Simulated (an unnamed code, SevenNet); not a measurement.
For 1T (CdI2-type) SnSe₂, the machine-learned potential SevenNet-l3i5 (trained on PBE and PBE+U data) gives:

| Item | Value |
|---|---|
| equilibrium lattice constant a | 3.875 Å |
| c axis length | 6.883 Å |
| elastic constant C11 | 61.7 GPa |
| elastic constant C44 | 1.39 GPa |
| polycrystal shear modulus | 6.89 GPa |

**Question.** What does HSE06-D3(BJ) in the unnamed code (PAW) give for the same quantities?

**Answer.** 
- lattice constant a: 3.781 Å (shrinks by 2.4 %)
- lattice parameter c: 5.967 Å (decreases by 13 %)
- elastic constant C11: 121 GPa (increases by 96 %)
- elastic constant C44: 13.3 GPa (grows by 860 %)
- Voigt–Reuss–Hill shear modulus: 24.3 GPa (grows by 250 %)

For comparison: lattice parameter c 6.14 Å (measured, temperature not stated, not corrected to a static lattice; as tabulated in Gonzalez and Oleynik (2016), arXiv:1609.04381).

Changes are worked out from the printed values.

Unless a cell is named, each level is at its own relaxed cell (SevenNet-l3i5 29.83, HSE06-D3(BJ) 24.62 Å³/atom).

Caveat: the dispersion coefficients are held fixed in the derivatives (HSE06-D3(BJ)). The unnamed code's density-functional and Hartree–Fock values are scalar-relativistic unless marked +SOC, with PAW data made under PBE.

The unnamed code is a first-principles code.
